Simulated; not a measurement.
Ag₂O in space group Pn-3m (No. 224; Ag on 4c, O on 2a), PBE (plane waves, PAW), all energies at zero smearing, with the estimated change up to a 700 eV cutoff added, with one set of potentials and settings (totals compare only within such a set). Cell of 6 atoms (4 Ag, 2 O): -31492.710 eV.

```
element                            reference phase  E (eV/atom)
-------  -----------------------------------------  -----------
Ag                       R-3m, 3 atoms in the cell   -7590.5531
O        C2/m, 4 atoms in the cell, spin-polarised    -565.0000
```

Formation energy per atom, worked out: (-31492.710 − 4×(-7590.5531) − 2×(-565.0000))/6 = -0.083 eV/atom (-8 kJ per mol of atoms), at 0 K, without zero-point energy or fitted corrections.

Measured, for comparison: ΔH_f (eV/atom) -0.11 [room temperature; 298 K; as given in arXiv:1811.08952] against -0.08. The calculation is for a static lattice.

Symmetry was held in the PBE relaxation. The run is not spin-polarised. The references are the lowest solids computed at this level, not always the standard phases (solids in place of the gases).

Potentials: the later of the program's two PAW sets.
